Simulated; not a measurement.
# CH6Al2: single points with varied inputs

Aim: run CH6Al2 under a spread of inputs, and see what each costs and gives.

Program: an electronic-structure code, Gaussian basis. Level of theory: the settings change from run to run. These are calculated values, not measurements.

1 further run of the same task is left out (it didn't finish).

## (1) The relaxed structure

The structure was relaxed beforehand with PBE0-D4 in a triple-zeta def2 set.

SMILES `[AlH2][CH2][AlH2]`, 9 atoms, charge 0, spin multiplicity 1.

Atoms are counted from 1 here; the program's logs count them from 0.

Bond lengths: Al1–C2 1.936 Å, Al1–H4 1.589 Å, Al1–H5 1.589 Å, C2–Al3 1.936 Å, C2–H6 1.097 Å, C2–H7 1.097 Å, Al3–H8 1.589 Å, Al3–H9 1.589 Å. Angles: C2–Al1–H4 120.1°, C2–Al1–H5 120.1°, H4–Al1–H5 119.8°, Al1–C2–Al3 118.4°, Al1–C2–H6 107.0°, Al1–C2–H7 107.0°, Al3–C2–H6 107.0°, Al3–C2–H7 107.0°, H6–C2–H7 110.2°, C2–Al3–H8 120.1°, C2–Al3–H9 120.1°, H8–Al3–H9 119.8°.

## (2) PBE/def2-SVPD

Set apart from the defaults: finite nuclei, D4 dispersion.

in.yaml reads:

```yaml
crystal:
  periodic: [false, false, false]
  atoms:
    - {symbol: Al, position_ang: [-0.769195, 0.897389, -1.195757]}
    - {symbol: C, position_ang: [0.680357, 0.065788, -0.218086]}
    - {symbol: Al, position_ang: [0.253295, -0.964198, 1.364734]}
    - {symbol: H, position_ang: [-1.506839, 0.101083, -2.355834]}
    - {symbol: H, position_ang: [-1.244270, 2.365856, -0.819099]}
    - {symbol: H, position_ang: [1.190453, -0.611957, -0.914454]}
    - {symbol: H, position_ang: [1.359807, 0.868964, 0.094442]}
    - {symbol: H, position_ang: [-0.065103, -2.515883, 1.242829]}
    - {symbol: H, position_ang: [0.189995, -0.253340, 2.784124]}
basis:
  gaussian: {orbitals: def2-SVPD, nuclear_model: gaussian}
hamiltonian: {xc: {name: PBE}, dispersion: d4}
```

On the command line:

```bash
$ dft run in.yaml --threads 2 --pin off --events-out ev --progress --plain --max-ram 4352MiB
```

Standard output:

```text
Functional definition: PBE
  name "PBE"
  cite "Perdew, Burke & Ernzerhof, Phys. Rev. Lett. 77, 3865 (1996) doi:10.1103/PhysRevLett.77.3865"
  parent pbe
  parameter kappa = 0.804
  parameter beta = 0.06672455060314922
  exchange = pbe_x(kappa = kappa, mu = beta*pi^2/3)
  correlation = pbe_c(beta = beta)
1011 factors; their error is unknown
mean field evaluation 1: about -14303.2653 eV, gradient 6.3e1 eV
mean field evaluation 2: about -14274.3690 eV, gradient 9.9e1 eV
mean field evaluation 4: about -14313.5646 eV, gradient 4.3e0 eV
mean field evaluation 8: about -14313.6525 eV, gradient 5.3e-2 eV
mean field evaluation 16: about -14313.5862 eV, gradient 2.1e-5 eV
mean field -14313.58622516 eV, -526.0145916773 hartree, gradient 2.1e-5 eV, S^2 0.000000; 0 other end points of the search recorded, 0 dependent functions left out
reference -14313.58628893 eV, -526.0145940210 hartree; 19, 19 occupied and 97, 97 virtual orbitals, 1011 factors
Total energy: -14313.73818523 eV, -526.0201761071 hartree
```

Run time: 1.3 s. Hardware: 2 threads of Arm Neoverse V2, shared host.

## (3) B2PLYP/pcseg-2

Set apart from the defaults: charge +1, multiplicity 2, finite nuclei.

Changes to in.yaml since step 2:

```diff
@@ -13,3 +13,5 @@
 basis:
-  gaussian: {orbitals: def2-SVPD, nuclear_model: gaussian}
-hamiltonian: {xc: {name: PBE}, dispersion: d4}
+  gaussian: {orbitals: pcseg-2, nuclear_model: gaussian}
+total_charge: 1
+magnetization: {spin_polarized: true, initial_magnetization: 1}
+hamiltonian: {xc: {name: B2PLYP}}
```

Same command.

Standard output, cut to the lines that bear on the results:

```text
Functional definition: B2PLYP
  name "B2PLYP"
  cite "Grimme, J. Chem. Phys. 124, 034108 (2006) doi:10.1063/1.2148954"
  cite "Becke, Phys. Rev. A 38, 3098 (1988) doi:10.1103/PhysRevA.38.3098"
  cite "Lee, Yang & Parr, Phys. Rev. B 37, 785 (1988) doi:10.1103/PhysRevB.37.785"
[...]
1083 factors; integrals over basis functions are off by at most 1.3e-3 eV
[...]
mean field -14308.73177956 eV, -525.8361940921 hartree, gradient 3.8e-6 eV, S^2 0.761874; 8 other end points of the search recorded, 0 dependent functions left out
11 core orbitals not correlated: weight in the atoms' cores, before any rotation towards them, 1.000 or more for the frozen orbitals, at most 0.000 for the correlated occupied ones
reference -14308.73198610 eV, -525.8362016824 hartree; 8, 7 occupied and 163, 164 virtual orbitals, 1083 factors
second order -10.11252600 eV of doubles, -0.00000000 eV of singles
Total energy: -14311.46236812 eV, -525.9365413709 hartree
```

It took 14 s on 2 threads of Arm Neoverse V2, shared host; peak memory 0.53 GiB.

⟨S²⟩ 0.762.

## (4) r2SCAN/6-31G

This run has multiplicity 3, density fitting with def2-universal-jkfit, D3(BJ) dispersion.

Changes to in.yaml since step 3:

```diff
@@ -13,5 +13,4 @@
 basis:
-  gaussian: {orbitals: pcseg-2, nuclear_model: gaussian}
-total_charge: 1
-magnetization: {spin_polarized: true, initial_magnetization: 1}
-hamiltonian: {xc: {name: B2PLYP}}
+  gaussian: {orbitals: 6-31G, fitting: {mean_field: def2-universal-jkfit}}
+magnetization: {spin_polarized: true, initial_magnetization: 2}
+hamiltonian: {xc: {name: r2SCAN}, dispersion: d3bj}
```

The command is unchanged.

Standard output, cut to the lines that bear on the results:

```text
Warning: the engine holds no damping parameters fitted to this dispersion correction and functional, so the run takes those fitted to r2scan beside the three-body term, which d3bj leaves out (hamiltonian.dispersion, under Limitations)
Functional definition: r2SCAN
  name "r2SCAN"
  cite "Furness, Kaplan, Ning, Perdew & Sun, J. Phys. Chem. Lett. 11, 8208 (2020) doi:10.1021/acs.jpclett.0c02405"
  cite "Furness, Kaplan, Ning, Perdew & Sun, J. Phys. Chem. Lett. 11, 9248 (2020) doi:10.1021/acs.jpclett.0c03077"
  parent r2scan
[...]
439 factors; integrals over basis functions are off by at most 9.4e-2 eV
[...]
mean field -14319.47115080 eV, -526.2308587057 hartree, gradient 1.4e-5 eV, S^2 2.004339; 8 other end points of the search recorded, 0 dependent functions left out
reference -14319.47117513 eV, -526.2308596000 hartree; 20, 18 occupied and 27, 29 virtual orbitals, 439 factors
Total energy: -14319.51315447 eV, -526.2324023121 hartree
```

Run time: 6.5 s. Hardware: 2 threads of Arm Neoverse V2, shared host.

⟨S²⟩ 2.004.

## (5) SVWN5/def2-TZVPD

This run has a point charge of 1.00 e beside it.

Changes to in.yaml since step 4:

```diff
@@ -13,4 +13,4 @@
 basis:
-  gaussian: {orbitals: 6-31G, fitting: {mean_field: def2-universal-jkfit}}
-magnetization: {spin_polarized: true, initial_magnetization: 2}
-hamiltonian: {xc: {name: r2SCAN}, dispersion: d3bj}
+  gaussian: {orbitals: def2-TZVPD, point_charges: [{charge: 1.00, position_ang: [4.954, -0.275, -0.548]}]}
+hamiltonian: {xc: {name: SVWN5}}
+output: {forces: true}
```

Launched as before.

Standard output, cut to the lines that bear on the results:

```text
Functional definition: SVWN5
  name "SVWN5"
  cite "Dirac, Proc. Camb. Phil. Soc. 26, 376 (1930) doi:10.1017/S0305004100016108"
  cite "Slater, Phys. Rev. 81, 385 (1951) doi:10.1103/PhysRev.81.385"
  cite "Vosko, Wilk & Nusair, Can. J. Phys. 58, 1200 (1980) doi:10.1139/p80-159"
[...]
1008 factors; their error is unknown
[...]
mean field -14260.13608643 eV, -524.0503353088 hartree, gradient 1.3e-5 eV, S^2 0.000000; 0 other end points of the search recorded, 0 dependent functions left out
[...]
reference -14260.13614395 eV, -524.0503374227 hartree; 19, 19 occupied and 158, 158 virtual orbitals, 1008 factors
Total energy: -14260.13614395 eV, -524.0503374227 hartree
Atom 0 at    -0.769195     0.897389    -1.195757 Å, force    -0.264178     0.086890    -0.079923 eV/Å
Atom 1 at     0.680357     0.065788    -0.218086 Å, force     0.179252    -0.143638     0.180504 eV/Å
Atom 2 at     0.253295    -0.964198     1.364734 Å, force    -0.307739    -0.016095     0.085313 eV/Å
Atom 3 at    -1.506839     0.101083    -2.355834 Å, force     0.084141    -0.104055    -0.010746 eV/Å
Atom 4 at    -1.244270     2.365856    -0.819099 Å, force     0.099450     0.032274     0.082670 eV/Å
Atom 5 at     1.190453    -0.611957    -0.914454 Å, force     0.029422    -0.249457    -0.294246 eV/Å
Atom 6 at     1.359807     0.868964     0.094442 Å, force     0.098333     0.351102     0.117443 eV/Å
Atom 7 at    -0.065103    -2.515883     1.242829 Å, force     0.074150    -0.057576    -0.091723 eV/Å
Atom 8 at     0.189995    -0.253340     2.784124 Å, force     0.088757     0.091160     0.009270 eV/Å
Dipole moment:    -0.175068     0.054990    -0.042463 e Å
```

Wall time 1.6 s (2 threads of Arm Neoverse V2, shared host).

Largest force 0.387 eV/Å, dipole 0.90 D.

## (6) wB97X/def2-TZVPP

This run has charge +1, multiplicity 2, atoms shaken by 0.08 Å.

in.yaml reads:

```yaml
crystal:
  periodic: [false, false, false]
  atoms:
    - {symbol: Al, position_ang: [-0.848960, 0.823687, -1.243858]}
    - {symbol: C, position_ang: [0.728740, 0.040958, -0.218907]}
    - {symbol: Al, position_ang: [0.259174, -0.919075, 1.441069]}
    - {symbol: H, position_ang: [-1.607035, 0.265662, -2.499940]}
    - {symbol: H, position_ang: [-1.287834, 2.476307, -0.903945]}
    - {symbol: H, position_ang: [1.300390, -0.555202, -0.865802]}
    - {symbol: H, position_ang: [1.174225, 0.841327, 0.120999]}
    - {symbol: H, position_ang: [-0.087411, -2.622900, 1.182096]}
    - {symbol: H, position_ang: [0.139863, -0.294478, 2.790547]}
basis:
  gaussian: {orbitals: def2-TZVPP}
total_charge: 1
magnetization: {spin_polarized: true, initial_magnetization: 1}
hamiltonian: {xc: {name: wB97X}}
```

The command is unchanged.

Standard output, cut to the lines that bear on the results:

```text
Functional definition: wB97X
  name "wB97X"
  cite "Chai & Head-Gordon, J. Chem. Phys. 128, 084106 (2008) doi:10.1063/1.2834918"
  cite "Becke, J. Chem. Phys. 107, 8554 (1997) doi:10.1063/1.475007"
[...]
  # The coefficients of nought are those of the uniform gas.
[...]
      + exact_x_lr(omega)
[...]
      + integral(e_c_pw_opposite_spin*poly(b97_u_opposite, 1, cos1, cos2, cos3, cos4))
1092 factors; their error is unknown
291 factors; integrals over basis functions are off by at most 1.6e-5 eV
[...]
mean field -14317.61665091 eV, -526.1627070917 hartree, gradient 2.5e-5 eV, S^2 0.764550; 4 other end points of the search recorded, 0 dependent functions left out
reference -14317.61660623 eV, -526.1627054499 hartree; 19, 18 occupied and 180, 181 virtual orbitals, 1092 factors
Total energy: -14317.61660623 eV, -526.1627054499 hartree
```

Wall time 28 s (2 threads of Arm Neoverse V2, shared host); peak memory 0.86 GiB.

⟨S²⟩ 0.765.

## (7) HF/x2c-TZVPPall

Options: atoms shaken by 0.08 Å, high accuracy.

in.yaml reads:

```yaml
crystal:
  periodic: [false, false, false]
  atoms:
    - {symbol: Al, position_ang: [-0.750761, 0.849869, -1.263798]}
    - {symbol: C, position_ang: [0.720444, 0.111095, -0.283606]}
    - {symbol: Al, position_ang: [0.215735, -1.134620, 1.350155]}
    - {symbol: H, position_ang: [-1.501498, 0.205555, -2.372313]}
    - {symbol: H, position_ang: [-1.240569, 2.257994, -0.842958]}
    - {symbol: H, position_ang: [1.107997, -0.541947, -1.005236]}
    - {symbol: H, position_ang: [1.356107, 0.893051, 0.117090]}
    - {symbol: H, position_ang: [0.063303, -2.441747, 1.231052]}
    - {symbol: H, position_ang: [0.124965, -0.179921, 2.790502]}
basis:
  gaussian: {orbitals: x2c-TZVPPall}
hamiltonian: {xc: {name: HF}}
accuracy: high
```

The command is unchanged.

Standard output:

```text
Functional definition: HF
  name "HF"
  cite "Fock, Z. Phys. 61, 126 (1930) doi:10.1007/BF01340294"
  parent pbe
  exchange = exact_x
  correlation = 0
3434 factors; integrals over basis functions are off by at most 5.1e-9 eV
mean field evaluation 1: about -14311.2265 eV, gradient 3.3e1 eV
mean field evaluation 2: about -14311.3247 eV, gradient 3.3e1 eV
mean field evaluation 4: about -14314.3734 eV, gradient 2.9e0 eV
mean field evaluation 8: about -14314.4186 eV, gradient 8.5e-2 eV
mean field evaluation 16: about -14314.4186 eV, gradient 4.0e-8 eV
mean field -14314.41862829 eV, -526.0451819282 hartree, gradient 4.0e-8 eV, S^2 0.000000; 0 other end points of the search recorded, 0 dependent functions left out
reference -14314.41862829 eV, -526.0451819282 hartree; 19, 19 occupied and 180, 180 virtual orbitals, 3434 factors
Total energy: -14314.41862829 eV, -526.0451819282 hartree
Relativity: scalar
```

Run time: 8.5 s. Hardware: 2 threads of Arm Neoverse V2, shared host; peak memory 0.94 GiB.

## (8) B3LYP/ANO-RCC-VTZP

This run has atoms shaken by 0.03 Å, finite nuclei, D4 dispersion, the search for lower states set to light.

in.yaml reads:

```yaml
crystal:
  periodic: [false, false, false]
  atoms:
    - {symbol: Al, position_ang: [-0.764603, 0.902688, -1.240515]}
    - {symbol: C, position_ang: [0.660615, 0.068403, -0.269494]}
    - {symbol: Al, position_ang: [0.310765, -0.950781, 1.353217]}
    - {symbol: H, position_ang: [-1.536392, 0.142360, -2.361265]}
    - {symbol: H, position_ang: [-1.259113, 2.364403, -0.816387]}
    - {symbol: H, position_ang: [1.163089, -0.607354, -0.925111]}
    - {symbol: H, position_ang: [1.360048, 0.847402, 0.124385]}
    - {symbol: H, position_ang: [-0.059689, -2.471815, 1.294108]}
    - {symbol: H, position_ang: [0.204610, -0.252343, 2.813682]}
basis:
  gaussian: {orbitals: ANO-RCC-VTZP, nuclear_model: gaussian}
hamiltonian: {xc: {name: B3LYP}, dispersion: d4}
scf: {lower_state_search: light}
output: {forces: true}
```

The command is unchanged.

Standard output, cut to the lines that bear on the results:

```text
Functional definition: B3LYP
  name "B3LYP"
  cite "Stephens, Devlin, Chabalowski & Frisch, J. Phys. Chem. 98, 11623 (1994) doi:10.1021/j100096a001"
  cite "Becke, Phys. Rev. A 38, 3098 (1988) doi:10.1103/PhysRevA.38.3098"
  cite "Lee, Yang & Parr, Phys. Rev. B 37, 785 (1988) doi:10.1103/PhysRevB.37.785"
  cite "Vosko, Wilk & Nusair, Can. J. Phys. 58, 1200 (1980) doi:10.1139/p80-159"
[...]
1333 factors; their error is unknown
[...]
mean field -14354.96292866 eV, -527.5351574849 hartree, gradient 9.1e-6 eV, S^2 0.000000; 0 other end points of the search recorded, 0 dependent functions left out
[...]
reference -14354.96327278 eV, -527.5351701312 hartree; 19, 19 occupied and 163, 163 virtual orbitals, 1333 factors
Total energy: -14355.20908350 eV, -527.5442035086 hartree
Relativity: scalar
Atom 0 at    -0.764603     0.902688    -1.240515 Å, force    -0.281673     0.549429     0.299803 eV/Å
Atom 1 at     0.660615     0.068403    -0.269494 Å, force     0.234444     0.767396     1.218725 eV/Å
Atom 2 at     0.310765    -0.950781     1.353217 Å, force    -0.428791     0.302759     0.453862 eV/Å
Atom 3 at    -1.536392     0.142360    -2.361265 Å, force    -0.075657    -0.172107    -0.249910 eV/Å
Atom 4 at    -1.259113     2.364403    -0.816387 Å, force     0.101041    -0.193233    -0.092254 eV/Å
Atom 5 at     1.163089    -0.607354    -0.925111 Å, force     0.562356    -0.539861    -0.583382 eV/Å
Atom 6 at     1.360048     0.847402     0.124385 Å, force    -0.347480    -0.373444    -0.476238 eV/Å
Atom 7 at    -0.059689    -2.471815     1.294108 Å, force     0.070722    -0.234676    -0.077605 eV/Å
Atom 8 at     0.204610    -0.252343     2.813682 Å, force     0.165037    -0.106263    -0.493000 eV/Å
Dipole moment:     0.287873    -0.006555    -0.110964 e Å
```

It took 8 s on 2 threads of Arm Neoverse V2, shared host; peak memory 0.52 GiB.

Largest force 1.459 eV/Å, dipole 1.48 D.

## (9) wB97X/6-31++G**

Options: multiplicity 3, restricted open-shell orbitals, atoms shaken by 0.15 Å, the search for lower states set to full.

in.yaml reads:

```yaml
crystal:
  periodic: [false, false, false]
  atoms:
    - {symbol: Al, position_ang: [-0.817274, 0.890345, -1.380337]}
    - {symbol: C, position_ang: [0.971410, 0.004493, -0.297716]}
    - {symbol: Al, position_ang: [0.246409, -1.071771, 1.211488]}
    - {symbol: H, position_ang: [-1.668176, -0.109776, -2.171024]}
    - {symbol: H, position_ang: [-1.027175, 2.179352, -0.847606]}
    - {symbol: H, position_ang: [1.201794, -0.672047, -1.014776]}
    - {symbol: H, position_ang: [1.364577, 0.971934, -0.015145]}
    - {symbol: H, position_ang: [-0.206320, -2.321388, 1.304004]}
    - {symbol: H, position_ang: [0.180946, -0.047231, 2.739088]}
basis:
  gaussian: {orbitals: "6-31++G**"}
magnetization: {spin_polarized: false, initial_magnetization: 2}
hamiltonian: {xc: {name: wB97X}}
scf: {lower_state_search: full}
output: {forces: true}
```

Launched as before.

Standard output, cut to the lines that bear on the results:

```text
Functional definition: wB97X
  name "wB97X"
  cite "Chai & Head-Gordon, J. Chem. Phys. 128, 084106 (2008) doi:10.1063/1.2834918"
  cite "Becke, J. Chem. Phys. 107, 8554 (1997) doi:10.1063/1.475007"
[...]
  # The coefficients of nought are those of the uniform gas.
[...]
      + exact_x_lr(omega)
[...]
      + integral(e_c_pw_opposite_spin*poly(b97_u_opposite, 1, cos1, cos2, cos3, cos4))
868 factors; integrals over basis functions are off by at most 1.1e-3 eV
277 factors; integrals over basis functions are off by at most 3.1e-5 eV
[...]
mean field -14320.90987004 eV, -526.2837306627 hartree, gradient 7.1e-5 eV, S^2 2.000000; 9 other end points of the search recorded, 0 dependent functions left out
[...]
reference -14320.90981227 eV, -526.2837285395 hartree; 20, 18 occupied and 81, 83 virtual orbitals, 868 factors
Total energy: -14320.90981227 eV, -526.2837285395 hartree
Atom 0 at    -0.817274     0.890345    -1.380337 Å, force     0.480854    -2.045156    -1.351099 eV/Å
Atom 1 at     0.971410     0.004493    -0.297716 Å, force    -1.778339     0.435984     3.491876 eV/Å
Atom 2 at     0.246409    -1.071771     1.211488 Å, force     0.888285     7.217009     2.076115 eV/Å
Atom 3 at    -1.668176    -0.109776    -2.171024 Å, force    -0.263265    -0.852620    -0.068618 eV/Å
Atom 4 at    -1.027175     2.179352    -0.847606 Å, force    -0.385254     2.857917     1.634523 eV/Å
Atom 5 at     1.201794    -0.672047    -1.014776 Å, force     1.874430    -1.166610    -3.179941 eV/Å
Atom 6 at     1.364577     0.971934    -0.015145 Å, force     0.691869     0.118797    -0.795006 eV/Å
Atom 7 at    -0.206320    -2.321388     1.304004 Å, force    -1.707268    -5.401505    -0.091789 eV/Å
Atom 8 at     0.180946    -0.047231     2.739088 Å, force     0.198688    -1.163816    -1.716061 eV/Å
Dipole moment:     0.541086    -0.384476    -0.002864 e Å
```

It took 44 s on 2 threads of Arm Neoverse V2, shared host; peak memory 0.41 GiB.

Largest force 7.562 eV/Å, dipole 3.19 D.

## (10) r2SCAN0/def2-TZVP

Options: density fitting with def2-universal-jkfit, D4 dispersion, relativity set to scalar.

in.yaml reads:

```yaml
crystal:
  periodic: [false, false, false]
  atoms:
    - {symbol: Al, position_ang: [-0.769195, 0.897389, -1.195757]}
    - {symbol: C, position_ang: [0.680357, 0.065788, -0.218086]}
    - {symbol: Al, position_ang: [0.253295, -0.964198, 1.364734]}
    - {symbol: H, position_ang: [-1.506839, 0.101083, -2.355834]}
    - {symbol: H, position_ang: [-1.244270, 2.365856, -0.819099]}
    - {symbol: H, position_ang: [1.190453, -0.611957, -0.914454]}
    - {symbol: H, position_ang: [1.359807, 0.868964, 0.094442]}
    - {symbol: H, position_ang: [-0.065103, -2.515883, 1.242829]}
    - {symbol: H, position_ang: [0.189995, -0.253340, 2.784124]}
basis:
  gaussian: {orbitals: def2-TZVP, fitting: {mean_field: def2-universal-jkfit}}
hamiltonian: {xc: {name: r2SCAN0}, dispersion: d4, pseudopotentials: {relativity: scalar}}
```

Launched as before.

Standard output, cut to the lines that bear on the results:

```text
Functional definition: r2SCAN0
  name "r2SCAN0"
  cite "Bursch, Neugebauer, Ehlert & Grimme, J. Chem. Phys. 156, 134105 (2022) doi:10.1063/5.0086040"
  cite "Furness, Kaplan, Ning, Perdew & Sun, J. Phys. Chem. Lett. 11, 8208 (2020) doi:10.1021/acs.jpclett.0c02405"
  cite "Furness, Kaplan, Ning, Perdew & Sun, J. Phys. Chem. Lett. 11, 9248 (2020) doi:10.1021/acs.jpclett.0c03077"
  parent r2scan
[...]
439 factors; integrals over basis functions are off by at most 7.3e-1 eV
[...]
mean field -14348.14554901 eV, -527.2846234038 hartree, gradient 5.3e-6 eV, S^2 0.000000; 0 other end points of the search recorded, 0 dependent functions left out
reference -14348.14556218 eV, -527.2846238876 hartree; 19, 19 occupied and 122, 122 virtual orbitals, 439 factors
Total energy: -14348.18899740 eV, -527.2862201028 hartree
Relativity: scalar
```

Run time: 2.6 s. Hardware: 2 threads of Arm Neoverse V2, shared host.

## (11) All runs side by side

| level | charge | multiplicity | geometry | functions | energy (eV) | time |
| --- | --- | --- | --- | --- | --- | --- |
| PBE/def2-SVPD | 0 | 1 | relaxed | 116 | -14313.738 | 1.3 s |
| B2PLYP/pcseg-2 | 1 | 2 | relaxed | 182 | -14311.462 | 14 s |
| r2SCAN/6-31G | 0 | 3 | relaxed | 47 | -14319.513 | 6.5 s |
| SVWN5/def2-TZVPD | 0 | 1 | relaxed, point charge | 177 | -14260.136 | 1.6 s |
| wB97X/def2-TZVPP | 1 | 2 | shaken | 199 | -14317.617 | 28 s |
| HF/x2c-TZVPPall | 0 | 1 | shaken | 199 | -14314.419 | 8.5 s |
| B3LYP/ANO-RCC-VTZP | 0 | 1 | shaken | 182 | -14355.209 | 8 s |
| wB97X/6-31++G** | 0 | 3 | shaken | 101 | -14320.910 | 44 s |
| r2SCAN0/def2-TZVP | 0 | 1 | relaxed | 141 | -14348.189 | 2.6 s |

## (12) Outcome

```
                                         quantity                  value
                                             runs                      9
                                         quickest   PBE/def2-SVPD, 1.3 s
                                          slowest  wB97X/6-31++G**, 44 s
spread of total energies, same state and geometry                34.5 eV
```

In words: wB97X/6-31++G** took 34 times as long as PBE/def2-SVPD. The jobs differ in tasks and options as well as level. The totals spread over 34 eV; they can't be compared across methods or bases. Some of these runs are scalar-relativistic and others not, which shifts the totals of all-electron atoms past neon by eV; core potentials, where a basis has them, take the core out of the total altogether.
